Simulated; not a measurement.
In PBE in a plane-wave PAW code, Ni in the fcc (Cu type) structure (Fm-3m) relaxes to a = 3.519 Å. Ni has 12 nearest neighbours from 2.49 Å (cuboctahedral).

Electronic character: metallic (no gap). The magnetic state found is ferromagnetic. The net moment is 0.64 μB per atom.

An equation-of-state fit gives a bulk modulus of 199 GPa.

Measured, for comparison: a (Å) 3.508 [static lattice; 0 K; as given in Daniel Mejia-Rodriguez, S. B. Trickey, Physical review. B. (2018), arXiv:1807.09216] against 3.519; B₀ (GPa) 192 [static lattice; 0 K; as given in Daniel Mejia-Rodriguez, S. B. Trickey, Physical review. B. (2018), arXiv:1807.09216] against 199. The calculation is for a static lattice.

The PBE relaxation kept the symmetry of its start. Spin order of the final state: ferromagnetic, chosen from 3 collinear starts compared on coarse meshes (ties went to the first, and starts can fall back to one state), not a proven ground state. Textbook magnetic order: ferromagnetic.

Potentials: the earlier of the program's two PAW sets.
